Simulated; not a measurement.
# Si₂H₆ (singlet): one geometry, many settings at distance Si1–H5 along a hydrogen transfer = 2.109 Å

Aim: run Si₂H₆ (singlet) at one geometry under a spread of methods and options, and see what each costs and gives.

Computed with an electronic-structure code, Gaussian basis. Level: the settings change from run to run.

7 further runs of the same task are left out: 1 for a known fault of the program, 5 that didn't finish, 1 set aside as unsound or not needed.

### Step 1. What is computed

The geometry derives from fragments relaxed apart (PBE0/def2-TZVP) and kept rigid, so it is no stationary point. A hydrogen atom is moved between rigid fragments.

8 atoms, charge 0, spin multiplicity 1.

Atoms are counted from 1 here; the program's logs count them from 0.

Bond lengths: Si1–H2 1.485 Å, Si1–H3 1.485 Å, Si1–H4 1.485 Å, H5–Si6 1.690 Å, Si6–H7 1.526 Å, Si6–H8 1.526 Å. Angles: H2–Si1–H3 109.5°, H2–Si1–H4 109.5°, H3–Si1–H4 109.5°, H5–Si6–H7 113.7°, H5–Si6–H8 113.7°, H7–Si6–H8 91.2°.

As a file:

```mol
H6Si2
  3D, bonds by distance, orders not assigned

  8  6  0  0  0  0  0  0  0  0999 V2000
   -1.8679    0.0283    0.0000 Si  0  0
   -2.3628    1.4280    0.0000 H   0  0
   -2.3628   -0.6715    1.2122 H   0  0
   -2.3628   -0.6715   -1.2122 H   0  0
    0.2411    0.0283    0.0000 H   0  0
    1.9311    0.0283   -0.0000 Si  0  0
    2.5433   -0.8460    1.0900 H   0  0
    2.5433   -0.8460   -1.0900 H   0  0
  1  2  8  0
  1  3  8  0
  1  4  8  0
  5  6  8  0
  6  7  8  0
  6  8  8  0
M  END
```

### Step 2. CASCI(8,5)/6-31G

The input, in.yaml:

```yaml
crystal:
  periodic: [false, false, false]
  atoms:
    - {symbol: Si, position_ang: [-1.867906, 0.028327, 0.000001]}
    - {symbol: H, position_ang: [-2.362778, 1.428035, 0.000001]}
    - {symbol: H, position_ang: [-2.362777, -0.671527, 1.212184]}
    - {symbol: H, position_ang: [-2.362778, -0.671527, -1.212182]}
    - {symbol: H, position_ang: [0.241094, 0.028327, 0.000000]}
    - {symbol: Si, position_ang: [1.931094, 0.028327, -0.000001]}
    - {symbol: H, position_ang: [2.543275, -0.845957, 1.090012]}
    - {symbol: H, position_ang: [2.543274, -0.845957, -1.090013]}
basis:
  gaussian: {orbitals: 6-31G}
correlation: {active_space: {window: {electrons: 8, orbitals: 5}, fixed_orbitals: true, states: [{multiplicity: 1, weights: [1, 1, 1, 0.5]}]}}
```

On the command line:

```bash
$ dft run in.yaml --threads 1 --pin off --events-out ev --progress --plain --max-ram 2393MiB
```

What it wrote:

```text
Functional definition: HF
  name "HF"
  cite "Fock, Z. Phys. 61, 126 (1930) doi:10.1007/BF01340294"
  parent pbe
  exchange = exact_x
  correlation = 0
848 factors; integrals over basis functions are off by at most 8.8e-8 eV
mean field evaluation 1: about -15811.3068 eV, gradient 1.0e1 eV
mean field evaluation 2: about -15811.3100 eV, gradient 1.0e1 eV
mean field evaluation 4: about -15812.0120 eV, gradient 1.2e0 eV
mean field evaluation 8: about -15812.0219 eV, gradient 1.2e-2 eV
mean field -15812.02193554 eV, -581.0810883578 hartree, gradient 2.2e-6 eV, S^2 0.000000; 0 other end points of the search recorded, 0 dependent functions left out
reference -15812.02193554 eV, -581.0810883578 hartree; 17, 17 occupied and 21, 21 virtual orbitals, 848 factors
state -15812.61508166 eV, -581.1028860756 hartree
state -15809.90992171 eV, -581.0034732808 hartree
state -15806.83257753 eV, -580.8903829684 hartree
state -15806.64677101 eV, -580.8835547045 hartree
Total energy: -15809.33741897 eV, -580.9824341934 hartree
```

Wall time 0.42 s (1 thread of Arm Neoverse V1, shared host).

From the report: 13 determinants; active occupations (of the averaged states) 2.00, 1.95, 1.71, 1.46, 0.88.

### Step 3. BCCD(T) on UHF/STO-3G

Changes to in.yaml since step 2:

```diff
@@ -12,3 +12,5 @@
 basis:
-  gaussian: {orbitals: 6-31G}
-correlation: {active_space: {window: {electrons: 8, orbitals: 5}, fixed_orbitals: true, states: [{multiplicity: 1, weights: [1, 1, 1, 0.5]}]}}
+  gaussian: {orbitals: STO-3G}
+magnetization: {spin_polarized: true, initial_magnetization: 0}
+correlation: {method: bccd_t, electrons: outside_noble_gas}
+output: {forces: true}
```

The command is unchanged.

What it wrote, cut to the lines that bear on the results:

```text
Functional definition: HF
  name "HF"
  cite "Fock, Z. Phys. 61, 126 (1930) doi:10.1007/BF01340294"
  parent pbe
[...]
261 factors; integrals over basis functions are off by at most 3.2e-5 eV
[...]
mean field -15633.26702991 eV, -574.5119667402 hartree, gradient 1.4e-6 eV, S^2 0.894216; 7 other end points of the search recorded, 0 dependent functions left out
determinant -15633.26702991 eV, -574.5119667402 hartree, with singles and doubles -15636.54353261 eV, -574.6323759937 hartree
determinant -15630.20401963 eV, -574.3994031886 hartree, with singles and doubles -15634.90126267 eV, -574.5720236862 hartree
10 core orbitals not correlated: weight in the atoms' cores, before any rotation towards them, 1.000 or more for the frozen orbitals, at most 0.000 for the correlated occupied ones
[...]
cycle  19  -3.32022306 eV  change    1.8e-6 eV  update   1.2e-6
perturbative correction -0.09021194 eV, -0.0033152276 hartree
[...]
Total energy: -15636.67746491 eV, -574.6372979147 hartree
Atom 0 at    -1.867906     0.028327     0.000001 Å, force     1.129127    -0.192704     0.000000 eV/Å
Atom 1 at    -2.362778     1.428035     0.000001 Å, force     0.239739    -0.772833    -0.000000 eV/Å
Atom 2 at    -2.362777    -0.671527     1.212184 Å, force     0.191320     0.389955    -0.673785 eV/Å
Atom 3 at    -2.362778    -0.671527    -1.212182 Å, force     0.191320     0.389955     0.673785 eV/Å
Atom 4 at     0.241094     0.028327     0.000000 Å, force    -0.288261    -0.013993     0.000000 eV/Å
Atom 5 at     1.931094     0.028327    -0.000001 Å, force     0.277718    -1.212561    -0.000000 eV/Å
Atom 6 at     2.543275    -0.845957     1.090012 Å, force    -0.870481     0.706092    -0.475028 eV/Å
Atom 7 at     2.543274    -0.845957    -1.090013 Å, force    -0.870481     0.706092     0.475028 eV/Å
Dipole moment:     0.006946     0.101249     0.000000 e Å
```

Run time: 1.3 s. Hardware: 1 thread of Arm Neoverse V1, shared host.

From the report: ⟨S²⟩ of the determinant 0.894 (pure singlet: 0.00); correlation -3.4104 eV; largest double amplitude 0.31. The determinant is far from a pure spin state, so its energy mixes those of several spin states (harmless only where they are near-degenerate, as at dissociation).

### Step 4. MP2 on RHF/STO-3G

Changes to in.yaml since step 3:

```diff
@@ -13,4 +13,5 @@
   gaussian: {orbitals: STO-3G}
-magnetization: {spin_polarized: true, initial_magnetization: 0}
-correlation: {method: bccd_t, electrons: outside_noble_gas}
+magnetization: {spin_polarized: false}
+correlation: {method: mp2, electrons: all}
+scf: {lower_state_search: full}
 output: {forces: true}
```

The command is unchanged.

What it wrote, cut to the lines that bear on the results:

```text
Functional definition: HF
  name "HF"
  cite "Fock, Z. Phys. 61, 126 (1930) doi:10.1007/BF01340294"
  parent pbe
[...]
261 factors; integrals over basis functions are off by at most 3.2e-5 eV
[...]
mean field -15632.01879470 eV, -574.4660949425 hartree, gradient 1.3e-6 eV, S^2 0.000000; 0 other end points of the search recorded, 0 dependent functions left out; unrestricted orbitals would lower it
[...]
unrestricted determinant -15633.26702991 eV, -574.5119667402 hartree, S^2 0.8942
reference -15632.01879470 eV, -574.4660949425 hartree; 17, 17 occupied and 7, 7 virtual orbitals, 261 factors
second order -3.10533563 eV of doubles, -0.00000000 eV of singles
[...]
Total energy: -15635.12413034 eV, -574.5802139221 hartree
Atom 0 at    -1.867906     0.028327     0.000001 Å, force     2.012844    -0.235721    -0.000000 eV/Å
Atom 1 at    -2.362778     1.428035     0.000001 Å, force     0.331168    -0.999067     0.000000 eV/Å
Atom 2 at    -2.362777    -0.671527     1.212184 Å, force     0.270558     0.503119    -0.869804 eV/Å
Atom 3 at    -2.362778    -0.671527    -1.212182 Å, force     0.270558     0.503119     0.869804 eV/Å
Atom 4 at     0.241094     0.028327     0.000000 Å, force    -1.877467    -0.036200    -0.000000 eV/Å
Atom 5 at     1.931094     0.028327    -0.000001 Å, force     0.965531    -1.179377    -0.000000 eV/Å
Atom 6 at     2.543275    -0.845957     1.090012 Å, force    -0.986597     0.722064    -0.668767 eV/Å
Atom 7 at     2.543274    -0.845957    -1.090013 Å, force    -0.986597     0.722064     0.668767 eV/Å
Dipole moment:    -0.073591     0.071165     0.000000 e Å
```

Wall time 0.27 s (1 thread of Arm Neoverse V1, shared host).

### Step 5. HF/6-31G*

Changes to in.yaml since step 4:

```diff
@@ -12,6 +12,5 @@
 basis:
-  gaussian: {orbitals: STO-3G}
-magnetization: {spin_polarized: false}
-correlation: {method: mp2, electrons: all}
-scf: {lower_state_search: full}
-output: {forces: true}
+  gaussian: {orbitals: "6-31G*"}
+magnetization: {spin_polarized: true, initial_magnetization: 0}
+hamiltonian: {xc: hf}
+output: {forces: true, orbitals: {seedname: orbitals}}
```

Launched as before.

What it wrote, cut to the lines that bear on the results:

```text
Functional definition: HF
  name "HF"
  cite "Fock, Z. Phys. 61, 126 (1930) doi:10.1007/BF01340294"
  parent pbe
[...]
522 factors; integrals over basis functions are off by at most 9.0e-4 eV
[...]
mean field -15814.76871284 eV, -581.1820305618 hartree, gradient 1.6e-5 eV, S^2 0.865518; 3 other end points of the search recorded, 0 dependent functions left out
[...]
reference -15814.76871284 eV, -581.1820305618 hartree; 17, 17 occupied and 33, 33 virtual orbitals, 522 factors
Total energy: -15814.76871284 eV, -581.1820305618 hartree
Atom 0 at    -1.867906     0.028327     0.000001 Å, force    -0.372720    -0.156392     0.000000 eV/Å
Atom 1 at    -2.362778     1.428035     0.000001 Å, force     0.164318    -0.105126    -0.000000 eV/Å
Atom 2 at    -2.362777    -0.671527     1.212184 Å, force     0.106591     0.067962    -0.100755 eV/Å
Atom 3 at    -2.362778    -0.671527    -1.212182 Å, force     0.106591     0.067962     0.100755 eV/Å
Atom 4 at     0.241094     0.028327     0.000000 Å, force     1.026161     0.106380    -0.000000 eV/Å
Atom 5 at     1.931094     0.028327    -0.000001 Å, force     0.171944    -1.369842    -0.000000 eV/Å
Atom 6 at     2.543275    -0.845957     1.090012 Å, force    -0.601442     0.694528     0.076244 eV/Å
Atom 7 at     2.543274    -0.845957    -1.090013 Å, force    -0.601442     0.694528    -0.076244 eV/Å
Dipole moment:    -0.021018     0.110803    -0.000000 e Å
```

It took 0.99 s on 1 thread of Arm Neoverse V1, shared host.

From the report: ⟨S²⟩ of the determinant 0.866 (pure singlet: 0.00). The determinant is far from a pure spin state, so its energy mixes those of several spin states (harmless only where they are near-degenerate, as at dissociation).

### Step 6. CCSD on UHF/6-31G*

Changes to in.yaml since step 5:

```diff
@@ -14,3 +14,2 @@
 magnetization: {spin_polarized: true, initial_magnetization: 0}
-hamiltonian: {xc: hf}
-output: {forces: true, orbitals: {seedname: orbitals}}
+correlation: {method: ccsd, electrons: outside_noble_gas}
```

Same command.

What it wrote, cut to the lines that bear on the results:

```text
Functional definition: HF
  name "HF"
  cite "Fock, Z. Phys. 61, 126 (1930) doi:10.1007/BF01340294"
  parent pbe
[...]
522 factors; integrals over basis functions are off by at most 9.0e-4 eV
[...]
mean field -15814.76871284 eV, -581.1820305618 hartree, gradient 3.6e-6 eV, S^2 0.865518; 6 other end points of the search recorded, 0 dependent functions left out
determinant -15814.76871284 eV, -581.1820305618 hartree, with singles and doubles -15820.06060736 eV, -581.3765040984 hartree
determinant -15812.76274701 eV, -581.1083126772 hartree, with singles and doubles -15819.02170817 eV, -581.3383252572 hartree
determinant -15814.01374183 eV, -581.1542858887 hartree, with singles and doubles -15820.08320820 eV, -581.3773346638 hartree
determinant -15814.76871284 eV, -581.1820305618 hartree, with singles and doubles -15820.08667791 eV, -581.3774621731 hartree
determinant -15814.01374183 eV, -581.1542858887 hartree, with singles and doubles -15820.08247634 eV, -581.3773077685 hartree
10 core orbitals not correlated: weight in the atoms' cores, before any rotation towards them, 1.000 or more for the frozen orbitals, at most 0.000 for the correlated occupied ones
reference -15814.76871284 eV, -581.1820305618 hartree; 7, 7 occupied and 33, 33 virtual orbitals, 522 factors
second order -3.96520114 eV of doubles, -0.00000000 eV of singles
cycle   1  -5.31796018 eV  change    4.9e-6 eV  update   3.8e-6
Total energy: -15820.08667303 eV, -581.3774619939 hartree
```

Wall time 5.5 s (1 thread of Arm Neoverse V1, shared host).

From the report: ⟨S²⟩ of the determinant 0.866 (pure singlet: 0.00); correlation -5.3180 eV; T1 0.041; largest double amplitude 0.13. The determinant is far from a pure spin state, so its energy mixes those of several spin states (harmless only where they are near-degenerate, as at dissociation).

### Step 7. CCSDT on RHF/6-31G

Changes to in.yaml since step 6:

```diff
@@ -12,4 +12,5 @@
 basis:
-  gaussian: {orbitals: "6-31G*"}
-magnetization: {spin_polarized: true, initial_magnetization: 0}
-correlation: {method: ccsd, electrons: outside_noble_gas}
+  gaussian: {orbitals: 6-31G}
+magnetization: {spin_polarized: false}
+correlation: {method: ccsdt, electrons: outside_noble_gas}
+output: {forces: true}
```

Same command.

What it wrote, cut to the lines that bear on the results:

```text
Functional definition: HF
  name "HF"
  cite "Fock, Z. Phys. 61, 126 (1930) doi:10.1007/BF01340294"
  parent pbe
[...]
848 factors; integrals over basis functions are off by at most 8.8e-8 eV
[...]
mean field -15812.02193554 eV, -581.0810883578 hartree, gradient 2.2e-6 eV, S^2 0.000000; 0 other end points of the search recorded, 0 dependent functions left out; unrestricted orbitals would lower it
10 core orbitals not correlated: weight in the atoms' cores, before any rotation towards them, 1.000 or more for the frozen orbitals, at most 0.000 for the correlated occupied ones
reference -15812.02193554 eV, -581.0810883578 hartree; 7, 7 occupied and 21, 21 virtual orbitals, 848 factors
second order -3.39417523 eV of doubles, -0.00000000 eV of singles
cycle   1  -4.17902378 eV  change   -7.8e-1 eV  update   1.1e-1
[...]
cycle  17  -4.94620290 eV  change    1.8e-7 eV  update   3.8e-7
[...]
Total energy: -15816.96813844 eV, -581.2628579616 hartree
Atom 0 at    -1.867906     0.028327     0.000001 Å, force     0.738033    -0.326354     0.000000 eV/Å
Atom 1 at    -2.362778     1.428035     0.000001 Å, force     0.036337     0.624247    -0.000000 eV/Å
Atom 2 at    -2.362777    -0.671527     1.212184 Å, force    -0.102290    -0.293083     0.520696 eV/Å
Atom 3 at    -2.362778    -0.671527    -1.212182 Å, force    -0.102290    -0.293083    -0.520696 eV/Å
Atom 4 at     0.241094     0.028327     0.000000 Å, force    -0.301153     0.274660     0.000000 eV/Å
Atom 5 at     1.931094     0.028327    -0.000001 Å, force     0.085820     0.190346    -0.000000 eV/Å
Atom 6 at     2.543275    -0.845957     1.090012 Å, force    -0.177228    -0.088367     0.616997 eV/Å
Atom 7 at     2.543274    -0.845957    -1.090013 Å, force    -0.177228    -0.088367    -0.616997 eV/Å
Dipole moment:    -0.118648     0.031798    -0.000000 e Å
```

It took 12 s on 1 thread of Arm Neoverse V1, shared host.

From the report: correlation -4.9462 eV; T1 0.035; largest double amplitude 0.37.

### Step 8. CCSD on UHF/cc-pVDZ

Changes to in.yaml since step 7:

```diff
@@ -12,5 +12,6 @@
 basis:
-  gaussian: {orbitals: 6-31G}
-magnetization: {spin_polarized: false}
-correlation: {method: ccsdt, electrons: outside_noble_gas}
+  gaussian: {orbitals: cc-pVDZ}
+magnetization: {spin_polarized: true, initial_magnetization: 0}
+correlation: {method: ccsd, electrons: outside_noble_gas}
+scf: {omitted_lower_state_checks: [cluster_reference]}
 output: {forces: true}
```

The command is unchanged.

What it wrote, cut to the lines that bear on the results:

```text
Functional definition: HF
  name "HF"
  cite "Fock, Z. Phys. 61, 126 (1930) doi:10.1007/BF01340294"
  parent pbe
[...]
623 factors; integrals over basis functions are off by at most 1.4e-3 eV
[...]
mean field -15815.84327120 eV, -581.2215198530 hartree, gradient 2.5e-6 eV, S^2 0.871655; 4 other end points of the search recorded, 0 dependent functions left out
10 core orbitals not correlated: weight in the atoms' cores, before any rotation towards them, 1.000 or more for the frozen orbitals, at most 0.000 for the correlated occupied ones
reference -15815.84327120 eV, -581.2215198530 hartree; 7, 7 occupied and 49, 49 virtual orbitals, 623 factors
second order -5.42144803 eV of doubles, -0.00000000 eV of singles
cycle   1  -6.48591168 eV  change    -1.1e0 eV  update   8.4e-2
[...]
cycle  18  -6.99108014 eV  change    3.4e-6 eV  update   1.4e-6
[...]
Total energy: -15822.83435134 eV, -581.4784373093 hartree
Atom 0 at    -1.867906     0.028327     0.000001 Å, force     0.550510    -0.293707    -0.000000 eV/Å
Atom 1 at    -2.362778     1.428035     0.000001 Å, force     0.166885     0.183573     0.000000 eV/Å
Atom 2 at    -2.362777    -0.671527     1.212184 Å, force     0.054151    -0.067712     0.139301 eV/Å
Atom 3 at    -2.362778    -0.671527    -1.212182 Å, force     0.054151    -0.067712    -0.139301 eV/Å
Atom 4 at     0.241094     0.028327     0.000000 Å, force    -0.283998     0.195970     0.000000 eV/Å
Atom 5 at     1.931094     0.028327    -0.000001 Å, force     0.301056    -0.467820     0.000000 eV/Å
Atom 6 at     2.543275    -0.845957     1.090012 Å, force    -0.421378     0.258704     0.242056 eV/Å
Atom 7 at     2.543274    -0.845957    -1.090013 Å, force    -0.421378     0.258704    -0.242056 eV/Å
Dipole moment:    -0.170295     0.069522    -0.000000 e Å
Checks for a lower state left out: cluster_reference
```

Wall time 13 s (1 thread of Arm Neoverse V1, shared host); peak memory 0.26 GiB.

From the report: ⟨S²⟩ of the determinant 0.872 (pure singlet: 0.00); correlation -6.9911 eV; T1 0.041; largest double amplitude 0.12. The determinant is far from a pure spin state, so its energy mixes those of several spin states (harmless only where they are near-degenerate, as at dissociation).

### Step 9. CCSDT(Q) on UHF/STO-3G

Changes to in.yaml since step 8:

```diff
@@ -12,6 +12,5 @@
 basis:
-  gaussian: {orbitals: cc-pVDZ}
+  gaussian: {orbitals: STO-3G, point_charges: [{charge: -1.00, position_ang: [5.779, 0.772, -0.458]}]}
 magnetization: {spin_polarized: true, initial_magnetization: 0}
-correlation: {method: ccsd, electrons: outside_noble_gas}
-scf: {omitted_lower_state_checks: [cluster_reference]}
+correlation: {method: ccsdt_q, electrons: valence}
 output: {forces: true}
```

Launched as before.

What it wrote, cut to the lines that bear on the results:

```text
Functional definition: HF
  name "HF"
  cite "Fock, Z. Phys. 61, 126 (1930) doi:10.1007/BF01340294"
  parent pbe
[...]
397 factors; integrals over basis functions are off by at most 2.7e-8 eV
[...]
mean field -15633.43914262 eV, -574.5182917657 hartree, gradient 2.1e-6 eV, S^2 0.886323; 6 other end points of the search recorded, 0 dependent functions left out
determinant -15633.43914262 eV, -574.5182917657 hartree, with singles and doubles -15636.71112981 eV, -574.6385350772 hartree
determinant -15630.26491325 eV, -574.4016409880 hartree, with singles and doubles -15635.01459951 eV, -574.5761887384 hartree
determinant -15632.21476739 eV, -574.4732968059 hartree, with singles and doubles -15636.79590263 eV, -574.6416504207 hartree
10 core orbitals not correlated: weight in the atoms' cores, before any rotation towards them, 1.000 or more for the frozen orbitals, at most 0.000 for the correlated occupied ones
[...]
perturbative correction -0.01471641 eV, -0.0005408181 hartree
WARN: these amplitudes may be one of several solutions (largest doubles amplitude 0.57, level shift 0.00 eV)
[...]
Total energy: -15636.96043782 eV, -574.6476969773 hartree
Atom 0 at    -1.867906     0.028327     0.000001 Å, force     1.153845    -0.153558    -0.008115 eV/Å
Atom 1 at    -2.362778     1.428035     0.000001 Å, force     0.071214    -0.780484     0.002609 eV/Å
Atom 2 at    -2.362777    -0.671527     1.212184 Å, force     0.028708     0.388806    -0.674662 eV/Å
Atom 3 at    -2.362778    -0.671527    -1.212182 Å, force     0.029021     0.388117     0.678682 eV/Å
Atom 4 at     0.241094     0.028327     0.000000 Å, force     0.179378    -0.017024     0.013742 eV/Å
Atom 5 at     1.931094     0.028327    -0.000001 Å, force     0.741729    -1.497952    -0.076787 eV/Å
Atom 6 at     2.543275    -0.845957     1.090012 Å, force    -1.008758     0.822384    -0.395813 eV/Å
Atom 7 at     2.543274    -0.845957    -1.090013 Å, force    -1.042963     0.822252     0.433159 eV/Å
Dipole moment:     0.317633     0.132281    -0.012908 e Å
```

Wall time 20 s (1 thread of Arm Neoverse V1, shared host); peak memory 0.36 GiB.

From the report: ⟨S²⟩ of the determinant 0.886 (pure singlet: 0.00); correlation -3.5213 eV; T1 0.078; largest double amplitude 0.57. The determinant is far from a pure spin state, so its energy mixes those of several spin states (harmless only where they are near-degenerate, as at dissociation). The report flags that the cluster equations may have other roots.

### Step 10. The runs in one table

 † marks a result that the program doubts.

```
                                           level         correlated  functions  energy (eV)    time
       CASCI(8,5)/6-31G (mean of several states)                            38  -15809.3374  0.42 s
                           BCCD(T) on UHF/STO-3G  outside noble gas         24  -15636.6775   1.3 s
                               MP2 on RHF/STO-3G                all         24  -15635.1241  0.27 s
                                       HF/6-31G*                            50  -15814.7687  0.99 s
                              CCSD on UHF/6-31G*  outside noble gas         50  -15820.0867   5.5 s
                              CCSDT on RHF/6-31G  outside noble gas         38  -15816.9681    12 s
                             CCSD on UHF/cc-pVDZ  outside noble gas         66  -15822.8344    13 s
CCSDT(Q) on UHF/STO-3G (beside a point charge) †            valence         24  -15636.9604    20 s
```

### Step 11. Results

```
quantity                                                   value
    runs                                                       8
quickest                               MP2 on RHF/STO-3G, 0.27 s
 slowest  CCSDT(Q) on UHF/STO-3G (beside a point charge) †, 20 s
```

What this shows: Total energies in different bases, with other cores or another treatment of relativity can't be set against each other. CCSDT(Q) on UHF/STO-3G (beside a point charge) † took 72 times as long as MP2 on RHF/STO-3G; the jobs differ in more than the method.
